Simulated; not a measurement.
1T (CdI2-type) ZrSe2 was calculated with r²SCAN+rVV10 (PAW).

Run with plane-wave cutoff 560 eV, 12×12×6 k mesh (along the axes of the cell as run), Fermi–Dirac smearing 0.01 eV, scalar-relativistic PAW data made under PBE.

The cell is scaled about its equilibrium volume:

Shape and atoms are relaxed at each volume.

```tsv
V (Å³/atom)	P (GPa)	direct gap at Γ (eV)	smallest gap on the k mesh (eV)	c (Å)
24.592	1.44	1.198	0.377	6.026
25.104	0.64	1.271	0.489	6.103
25.617	0.00	1.343	0.598	6.184
26.129	-0.51	1.410	0.694	6.271
26.641	-0.88	1.418	0.730	6.364
```

The fundamental gap (0.60 eV at the equilibrium volume, with added k points) lies elsewhere than Γ–Γ.

Measured, for comparison: band gap 1.18 eV (temperature not stated, no zero-point or thermal correction, fundamental, indirect, our sources range from 0.90 to 1.20; as tabulated in Rybak et al. (2022), arXiv:2210.12074).

Note: the bulk modulus comes from volumes at which shape and atoms were relaxed.

Spin–orbit coupling is not included.
